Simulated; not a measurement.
**CHAl (singlet): from Hartree-Fock to the top rungs at distance Al1–C2 = 1.851 Å, 6-31G**

Aim: climb from Hartree-Fock through coupled cluster and multireference methods for CHAl (singlet) at one geometry and basis, and see what each rung misses.

Computed with an electronic-structure code, Gaussian basis. Level: 6-31G, core rule «outside noble gas», up to 6 orbitals frozen.

To be run: UHF; CCSD(T) on RHF; CCSD(T) on UHF; BCCD(T) on RHF; CISD; CCSDT(Q) on RHF; CCSDT(Q) on UHF; CCSDTQ on RHF; CCSDTQ on UHF; CASSCF and MRCISD+Q, 2 electrons in 2 orbitals; CASSCF and NEVPT2, 2 electrons in 2 orbitals; CASSCF and MRCISD+Q, 8 electrons in 9 orbitals; CASSCF and MRCISD+Q(relaxed), 8 electrons in 9 orbitals; CASSCF and NEVPT2, 8 electrons in 9 orbitals; Full CI.

21 further runs of the same task are left out: 1 for a known fault of the program, 18 that didn't finish, 2 set aside as unsound or not needed.

## Step 1: The geometry

The geometry derives from a PBE0/def2-TZVP stationary point (not a proven minimum). One bond is set to the value named and the two fragments are kept rigid.

3 atoms, charge 0, spin multiplicity 1.

Atoms are counted from 1 here; the program's logs count them from 0.

Bond lengths: Al1–C2 1.850 Å, C2–H3 1.096 Å. Angles: Al1–C2–H3 134.6°.

In the tables R marks a restricted determinant and U an unrestricted one; 'pair' is the active space of 2 electrons in 2 orbitals; 'valence' is the active space of 8 electrons in 9 orbitals; energies count from the table's Hartree-Fock row.

## Step 2: UHF

Input file in.yaml:

```yaml
crystal:
  periodic: [false, false, false]
  atoms:
    - {symbol: Al, position_ang: [0.000000, 0.033682, 0.621048]}
    - {symbol: C, position_ang: [0.000000, -0.124908, -1.222629]}
    - {symbol: H, position_ang: [0.000000, 0.586788, -2.055880]}
basis:
  gaussian: {orbitals: 6-31G}
magnetization: {spin_polarized: true, initial_magnetization: 0}
hamiltonian: {xc: hf}
output: {orbitals: {seedname: orbitals}}
```

Started as:

```
dft run in.yaml --threads 1 --pin off --events-out ev --progress --plain --max-ram 2393MiB
```

Standard output:

```text
Functional definition: HF
  name "HF"
  cite "Fock, Z. Phys. 61, 126 (1930) doi:10.1007/BF01340294"
  parent pbe
  exchange = exact_x
  correlation = 0
297 factors; integrals over basis functions are off by at most 2.7e-4 eV
mean field evaluation 1: about -7619.3151 eV, gradient 1.8e1 eV
mean field evaluation 2: about -7619.3164 eV, gradient 1.8e1 eV
mean field evaluation 4: about -7622.5464 eV, gradient 2.6e0 eV
mean field evaluation 8: about -7622.9348 eV, gradient 1.7e-1 eV
mean field evaluation 16: about -7623.0138 eV, gradient 6.0e-1 eV
mean field evaluation 32: about -7623.1125 eV, gradient 1.4e0 eV
mean field evaluation 64: about -7623.4729 eV, gradient 5.0e0 eV
mean field evaluation 96: about -7624.3755 eV, gradient 1.2e-2 eV
mean field evaluation 128: about -7621.7213 eV, gradient 5.5e0 eV
mean field evaluation 160: about -7624.0607 eV, gradient 2.4e-1 eV
mean field evaluation 192: about -7621.4363 eV, gradient 4.3e0 eV
mean field evaluation 224: about -7621.9212 eV, gradient 4.3e0 eV
mean field evaluation 256: about -7622.8901 eV, gradient 7.5e-1 eV
mean field -7624.39076480 eV, -280.1911926088 hartree, gradient 8.7e-6 eV, S^2 1.174930; 12 other end points of the search recorded, 0 dependent functions left out
reference -7624.39076480 eV, -280.1911926088 hartree; 10, 10 occupied and 14, 14 virtual orbitals, 297 factors
Total energy: -7624.39076480 eV, -280.1911926088 hartree
```

Run time: 1.4 s. Hardware: 1 thread of Arm Neoverse N1, shared host.

From the report: ⟨S²⟩ of the determinant 1.175 (pure singlet: 0.00). The determinant is far from a pure spin state, so its energy mixes those of several spin states (harmless only where they are near-degenerate, as at dissociation).

The unrestricted solution breaks the spin symmetry, so the restricted determinant is unstable here.

## Step 3: CCSD(T) on RHF

in.yaml: that of step 2 with these lines changed.

```diff
@@ -8,4 +8,3 @@
   gaussian: {orbitals: 6-31G}
-magnetization: {spin_polarized: true, initial_magnetization: 0}
-hamiltonian: {xc: hf}
-output: {orbitals: {seedname: orbitals}}
+magnetization: {spin_polarized: false}
+correlation: {method: ccsd_t, electrons: outside_noble_gas}
```

Launched as before.

Standard output, shortened:

```text
Functional definition: HF
  name "HF"
  cite "Fock, Z. Phys. 61, 126 (1930) doi:10.1007/BF01340294"
  parent pbe
[...]
297 factors; integrals over basis functions are off by at most 2.7e-4 eV
[...]
mean field -7622.99404737 eV, -280.1398641898 hartree, gradient 2.6e-9 eV, S^2 0.000000; 9 other end points of the search recorded, 0 dependent functions left out; unrestricted orbitals would lower it
[...]
determinant -7622.99404737 eV, -280.1398641898 hartree, with singles and doubles -7626.18362885 eV, -280.2570791474 hartree
determinant -7622.93584918 eV, -280.1377254458 hartree, with singles and doubles -7626.85653307 eV, -280.2818079213 hartree
[...]
unrestricted determinant -7624.39076480 eV, -280.1911926088 hartree, S^2 1.1749
6 core orbitals not correlated: weight in the atoms' cores, before any rotation towards them, 1.000 or more for the frozen orbitals, at most 0.000 for the correlated occupied ones
reference -7622.93584918 eV, -280.1377254458 hartree; 4, 4 occupied and 14, 14 virtual orbitals, 297 factors
second order -2.72521689 eV of doubles, -0.00000000 eV of singles
cycle   1  -3.92670726 eV  change   -6.0e-3 eV  update   1.3e-2
[...]
cycle  14  -3.94782353 eV  change   -5.2e-6 eV  update   7.1e-6
perturbative correction -0.30559009 eV, -0.0112302286 hartree
Total energy: -7627.18926280 eV, -280.2940355132 hartree
```

It took 1.7 s on 1 thread of Arm Neoverse N1, shared host.

From the report: correlation -4.2534 eV; T1 0.128; largest double amplitude 0.17.

## Step 4: CCSD(T) on UHF

in.yaml: that of step 3 with these lines changed.

```diff
@@ -8,3 +8,3 @@
   gaussian: {orbitals: 6-31G}
-magnetization: {spin_polarized: false}
+magnetization: {spin_polarized: true, initial_magnetization: 0}
 correlation: {method: ccsd_t, electrons: outside_noble_gas}
```

Launched as before.

Standard output, shortened:

```text
Functional definition: HF
  name "HF"
  cite "Fock, Z. Phys. 61, 126 (1930) doi:10.1007/BF01340294"
  parent pbe
[...]
297 factors; integrals over basis functions are off by at most 2.7e-4 eV
[...]
mean field -7624.39076480 eV, -280.1911926088 hartree, gradient 6.7e-8 eV, S^2 1.174930; 29 other end points of the search recorded, 0 dependent functions left out
determinant -7624.39076480 eV, -280.1911926088 hartree, with singles and doubles -7627.45073751 eV, -280.3036445318 hartree
determinant -7624.37419450 eV, -280.1905836613 hartree, with singles and doubles -7627.45617637 eV, -280.3038444061 hartree
determinant -7624.05990040 eV, -280.1790335665 hartree, with singles and doubles -7626.85202407 eV, -280.2816422187 hartree
determinant -7623.97549042 eV, -280.1759315567 hartree, with singles and doubles -7626.83540712 eV, -280.2810315569 hartree
determinant -7623.54518659 eV, -280.1601181825 hartree, with singles and doubles -7627.24230950 eV, -280.2959849434 hartree
[...]
determinant -7624.37419450 eV, -280.1905836613 hartree, with singles and doubles -7627.56111657 eV, -280.3077008872 hartree
determinant -7623.54518659 eV, -280.1601181825 hartree, with singles and doubles -7627.45023218 eV, -280.3036259610 hartree
6 core orbitals not correlated: weight in the atoms' cores, before any rotation towards them, 1.000 or more for the frozen orbitals, at most 0.000 for the correlated occupied ones
reference -7624.37419450 eV, -280.1905836613 hartree; 4, 4 occupied and 14, 14 virtual orbitals, 297 factors
second order -2.09234591 eV of doubles, -0.00000000 eV of singles
cycle   1  -3.18692633 eV  change   -4.3e-6 eV  update   4.1e-6
[...]
cycle   4  -3.18693979 eV  change   -1.6e-6 eV  update   1.3e-6
perturbative correction -0.20639119 eV, -0.0075847363 hartree
WARN: in the space of 8 natural orbitals, full CI finds another state of this spin 0.161 eV below this run's state, or below the method's energy where it doesn't find this run's state
WARN: the results are in doubt because among natural orbitals full CI differs from the method by +0.901 eV
Total energy: -7627.76752548 eV, -280.3152862748 hartree
In doubt: among natural orbitals full CI differs from the method by +0.901 eV
```

Wall time 6.5 s (1 thread of Arm Neoverse N1, shared host).

From the report: ⟨S²⟩ of the determinant 1.173 (pure singlet: 0.00); correlation -3.3933 eV; T1 0.047; largest double amplitude 0.20. The determinant is far from a pure spin state, so its energy mixes those of several spin states (harmless only where they are near-degenerate, as at dissociation). The program marks this result as in doubt; its last lines say why.

## Step 5: BCCD(T) on RHF

in.yaml: that of step 4 with these lines changed.

```diff
@@ -8,3 +8,3 @@
   gaussian: {orbitals: 6-31G}
-magnetization: {spin_polarized: true, initial_magnetization: 0}
-correlation: {method: ccsd_t, electrons: outside_noble_gas}
+magnetization: {spin_polarized: false}
+correlation: {method: bccd_t, electrons: outside_noble_gas}
```

Same command.

Standard output, shortened:

```text
Functional definition: HF
  name "HF"
  cite "Fock, Z. Phys. 61, 126 (1930) doi:10.1007/BF01340294"
  parent pbe
[...]
297 factors; integrals over basis functions are off by at most 2.7e-4 eV
[...]
mean field -7622.99404737 eV, -280.1398641898 hartree, gradient 2.6e-9 eV, S^2 0.000000; 9 other end points of the search recorded, 0 dependent functions left out; unrestricted orbitals would lower it
[...]
determinant -7622.99404737 eV, -280.1398641898 hartree, with singles and doubles -7626.18362885 eV, -280.2570791474 hartree
determinant -7622.93584918 eV, -280.1377254458 hartree, with singles and doubles -7626.85653307 eV, -280.2818079213 hartree
[...]
unrestricted determinant -7624.39076480 eV, -280.1911926088 hartree, S^2 1.1749
6 core orbitals not correlated: weight in the atoms' cores, before any rotation towards them, 1.000 or more for the frozen orbitals, at most 0.000 for the correlated occupied ones
reference -7622.93584918 eV, -280.1377254458 hartree; 4, 4 occupied and 14, 14 virtual orbitals, 297 factors
second order -2.72521689 eV of doubles, -0.00000000 eV of singles
cycle   1  -3.78485536 eV  change    1.4e-1 eV  update   1.3e-1
[...]
cycle  18  -3.84185906 eV  change   -4.4e-6 eV  update   2.0e-6
perturbative correction -0.37129571 eV, -0.0136448658 hartree
WARN: the results are in doubt because among natural orbitals full CI differs from the method by -0.111 eV
Total energy: -7627.14900395 eV, -280.2925560279 hartree
In doubt: among natural orbitals full CI differs from the method by -0.111 eV
```

It took 1.9 s on 1 thread of Arm Neoverse N1, shared host.

From the report: correlation -4.2132 eV; largest double amplitude 0.21. The program marks this result as in doubt; its last lines say why.

## Step 6: CISD

in.yaml: that of step 5 with these lines changed.

```diff
@@ -8,3 +8,2 @@
   gaussian: {orbitals: 6-31G}
-magnetization: {spin_polarized: false}
-correlation: {method: bccd_t, electrons: outside_noble_gas}
+correlation: {active_space: {ras: {orbitals: [4, 0, 14], electrons: 8, max_holes: 2, max_particles: 2}, fixed_orbitals: true}}
```

Same command.

Standard output, shortened:

```text
Functional definition: HF
  name "HF"
  cite "Fock, Z. Phys. 61, 126 (1930) doi:10.1007/BF01340294"
  parent pbe
[...]
297 factors; integrals over basis functions are off by at most 2.7e-4 eV
[...]
mean field -7622.99404737 eV, -280.1398641898 hartree, gradient 2.6e-9 eV, S^2 0.000000; 9 other end points of the search recorded, 0 dependent functions left out
reference -7622.99404737 eV, -280.1398641898 hartree; 10, 10 occupied and 14, 14 virtual orbitals, 297 factors
state -7625.96682853 eV, -280.2491118826 hartree
Total energy: -7625.96682853 eV, -280.2491118826 hartree
```

Wall time 0.9 s (1 thread of Arm Neoverse N1, shared host).

From the report: 2,549 determinants.

## Step 7: CCSDT(Q) on RHF

in.yaml: that of step 6 with these lines changed.

```diff
@@ -8,2 +8,3 @@
   gaussian: {orbitals: 6-31G}
-correlation: {active_space: {ras: {orbitals: [4, 0, 14], electrons: 8, max_holes: 2, max_particles: 2}, fixed_orbitals: true}}
+magnetization: {spin_polarized: false}
+correlation: {method: ccsdt_q, electrons: outside_noble_gas}
```

Launched as before.

Standard output, shortened:

```text
Functional definition: HF
  name "HF"
  cite "Fock, Z. Phys. 61, 126 (1930) doi:10.1007/BF01340294"
  parent pbe
[...]
509 factors; integrals over basis functions are off by at most 1.5e-7 eV
[...]
mean field -7622.99415298 eV, -280.1398680711 hartree, gradient 3.2e-9 eV, S^2 0.000000; 9 other end points of the search recorded, 0 dependent functions left out; unrestricted orbitals would lower it
[...]
determinant -7622.99415298 eV, -280.1398680711 hartree, with singles and doubles -7626.18375053 eV, -280.2570836190 hartree
determinant -7622.93594006 eV, -280.1377287858 hartree, with singles and doubles -7626.85662351 eV, -280.2818112450 hartree
[...]
unrestricted determinant -7624.39087159 eV, -280.1911965330 hartree, S^2 1.1749
6 core orbitals not correlated: weight in the atoms' cores, before any rotation towards them, 1.000 or more for the frozen orbitals, at most 0.000 for the correlated occupied ones
reference -7622.93594006 eV, -280.1377287858 hartree; 4, 4 occupied and 14, 14 virtual orbitals, 509 factors
second order -2.72524608 eV of doubles, -0.00000000 eV of singles
cycle   1  -3.16210204 eV  change   -4.4e-1 eV  update   1.2e-1
[...]
cycle  31  -4.27773782 eV  change    1.6e-7 eV  update   1.1e-7
perturbative correction -0.07741313 eV, -0.0028448801 hartree
Total energy: -7627.29109101 eV, -280.2977776312 hartree
```

Wall time 2.9 s (1 thread of Arm Neoverse N1, shared host).

From the report: correlation -4.3552 eV; T1 0.151; largest double amplitude 0.27.

## Step 8: CCSDT(Q) on UHF

in.yaml: that of step 7 with these lines changed.

```diff
@@ -8,3 +8,3 @@
   gaussian: {orbitals: 6-31G}
-magnetization: {spin_polarized: false}
+magnetization: {spin_polarized: true, initial_magnetization: 0}
 correlation: {method: ccsdt_q, electrons: outside_noble_gas}
```

Same command.

Standard output, shortened:

```text
Functional definition: HF
  name "HF"
  cite "Fock, Z. Phys. 61, 126 (1930) doi:10.1007/BF01340294"
  parent pbe
[...]
509 factors; integrals over basis functions are off by at most 1.5e-7 eV
[...]
mean field -7624.39087159 eV, -280.1911965331 hartree, gradient 1.3e-7 eV, S^2 1.174934; 29 other end points of the search recorded, 0 dependent functions left out
determinant -7624.39087159 eV, -280.1911965331 hartree, with singles and doubles -7627.45084653 eV, -280.3036485380 hartree
determinant -7624.37430052 eV, -280.1905875578 hartree, with singles and doubles -7627.45628546 eV, -280.3038484152 hartree
determinant -7624.06000651 eV, -280.1790374657 hartree, with singles and doubles -7626.85212048 eV, -280.2816457615 hartree
determinant -7623.97559562 eV, -280.1759354227 hartree, with singles and doubles -7626.83550957 eV, -280.2810353221 hartree
determinant -7623.54528477 eV, -280.1601217909 hartree, with singles and doubles -7627.24241584 eV, -280.2959888514 hartree
[...]
determinant -7624.37430052 eV, -280.1905875578 hartree, with singles and doubles -7627.56122792 eV, -280.3077049793 hartree
determinant -7623.54528477 eV, -280.1601217909 hartree, with singles and doubles -7627.45034349 eV, -280.3036300519 hartree
6 core orbitals not correlated: weight in the atoms' cores, before any rotation towards them, 1.000 or more for the frozen orbitals, at most 0.000 for the correlated occupied ones
reference -7624.37430052 eV, -280.1905875578 hartree; 4, 4 occupied and 14, 14 virtual orbitals, 509 factors
second order -2.09237211 eV of doubles, -0.00000000 eV of singles
cycle   1  -2.51572379 eV  change   -4.2e-1 eV  update   8.6e-2
[...]
cycle  45  -3.60193604 eV  change    2.8e-8 eV  update   9.2e-8
perturbative correction -0.03687583 eV, -0.0013551619 hartree
WARN: in the space of 8 natural orbitals, full CI finds another state of this spin 0.181 eV below this run's state, or below the method's energy where it doesn't find this run's state
WARN: the results are in doubt because among natural orbitals full CI differs from the method by +1.060 eV
Total energy: -7628.01311240 eV, -280.3243114278 hartree
In doubt: among natural orbitals full CI differs from the method by +1.060 eV
```

Wall time 12 s (1 thread of Arm Neoverse N1, shared host).

From the report: ⟨S²⟩ of the determinant 1.173 (pure singlet: 0.00); correlation -3.6388 eV; T1 0.052; largest double amplitude 0.39. The determinant is far from a pure spin state, so its energy mixes those of several spin states (harmless only where they are near-degenerate, as at dissociation). Mind the lines of doubt at the end of the log.

## Step 9: CCSDTQ on RHF

in.yaml: that of step 8 with these lines changed.

```diff
@@ -8,3 +8,3 @@
   gaussian: {orbitals: 6-31G}
-magnetization: {spin_polarized: true, initial_magnetization: 0}
-correlation: {method: ccsdt_q, electrons: outside_noble_gas}
+magnetization: {spin_polarized: false}
+correlation: {method: ccsdtq, electrons: outside_noble_gas}
```

The command is unchanged.

Standard output, shortened:

```text
Functional definition: HF
  name "HF"
  cite "Fock, Z. Phys. 61, 126 (1930) doi:10.1007/BF01340294"
  parent pbe
[...]
509 factors; integrals over basis functions are off by at most 1.5e-7 eV
[...]
mean field -7622.99415298 eV, -280.1398680711 hartree, gradient 3.2e-9 eV, S^2 0.000000; 9 other end points of the search recorded, 0 dependent functions left out; unrestricted orbitals would lower it
[...]
determinant -7622.99415298 eV, -280.1398680711 hartree, with singles and doubles -7626.18375053 eV, -280.2570836190 hartree
determinant -7622.93594006 eV, -280.1377287858 hartree, with singles and doubles -7626.85662351 eV, -280.2818112450 hartree
[...]
unrestricted determinant -7624.39087159 eV, -280.1911965330 hartree, S^2 1.1749
6 core orbitals not correlated: weight in the atoms' cores, before any rotation towards them, 1.000 or more for the frozen orbitals, at most 0.000 for the correlated occupied ones
reference -7622.93594006 eV, -280.1377287858 hartree; 4, 4 occupied and 14, 14 virtual orbitals, 509 factors
second order -2.72524608 eV of doubles, -0.00000000 eV of singles
cycle   1  -3.16210213 eV  change   -4.4e-1 eV  update   1.2e-1
[...]
cycle  32  -4.30799972 eV  change   -2.6e-8 eV  update   5.0e-7
Total energy: -7627.24393978 eV, -280.2960448552 hartree
```

It took 19 s on 1 thread of Arm Neoverse N1, shared host.

From the report: correlation -4.3080 eV; T1 0.149; largest double amplitude 0.29.

## Step 10: CCSDTQ on UHF

in.yaml: that of step 9 with these lines changed.

```diff
@@ -8,3 +8,3 @@
   gaussian: {orbitals: 6-31G}
-magnetization: {spin_polarized: false}
+magnetization: {spin_polarized: true, initial_magnetization: 0}
 correlation: {method: ccsdtq, electrons: outside_noble_gas}
```

The command is unchanged.

Standard output, shortened:

```text
Functional definition: HF
  name "HF"
  cite "Fock, Z. Phys. 61, 126 (1930) doi:10.1007/BF01340294"
  parent pbe
[...]
509 factors; integrals over basis functions are off by at most 1.5e-7 eV
[...]
mean field -7624.39087159 eV, -280.1911965331 hartree, gradient 1.3e-7 eV, S^2 1.174934; 29 other end points of the search recorded, 0 dependent functions left out
determinant -7624.39087159 eV, -280.1911965331 hartree, with singles and doubles -7627.45084653 eV, -280.3036485380 hartree
determinant -7624.37430052 eV, -280.1905875578 hartree, with singles and doubles -7627.45628546 eV, -280.3038484152 hartree
determinant -7624.06000651 eV, -280.1790374657 hartree, with singles and doubles -7626.85212048 eV, -280.2816457615 hartree
determinant -7623.97559562 eV, -280.1759354227 hartree, with singles and doubles -7626.83550957 eV, -280.2810353221 hartree
determinant -7623.54528477 eV, -280.1601217909 hartree, with singles and doubles -7627.24241584 eV, -280.2959888514 hartree
[...]
determinant -7624.37430052 eV, -280.1905875578 hartree, with singles and doubles -7627.56122792 eV, -280.3077049793 hartree
determinant -7623.54528477 eV, -280.1601217909 hartree, with singles and doubles -7627.45034349 eV, -280.3036300519 hartree
6 core orbitals not correlated: weight in the atoms' cores, before any rotation towards them, 1.000 or more for the frozen orbitals, at most 0.000 for the correlated occupied ones
reference -7624.37430052 eV, -280.1905875578 hartree; 4, 4 occupied and 14, 14 virtual orbitals, 509 factors
second order -2.09237211 eV of doubles, -0.00000000 eV of singles
cycle   1  -2.51572379 eV  change   -4.2e-1 eV  update   8.6e-2
[...]
cycle   6  -3.62641889 eV  change   -8.7e-8 eV  update   5.5e-8
WARN: in the space of 8 natural orbitals, full CI finds another state of this spin 0.184 eV below this run's state, or below the method's energy where it doesn't find this run's state
WARN: the results are in doubt because among natural orbitals full CI differs from the method by +1.045 eV
Total energy: -7628.00071941 eV, -280.3238559939 hartree
In doubt: among natural orbitals full CI differs from the method by +1.045 eV
```

Wall time 1.7 min (1 thread of Arm Neoverse N1, shared host).

From the report: ⟨S²⟩ of the determinant 1.173 (pure singlet: 0.00); correlation -3.6264 eV; T1 0.053; largest double amplitude 0.40. The determinant is far from a pure spin state, so its energy mixes those of several spin states (harmless only where they are near-degenerate, as at dissociation). The program marks this result as in doubt; its last lines say why.

(Continued in part 2 of 2.)
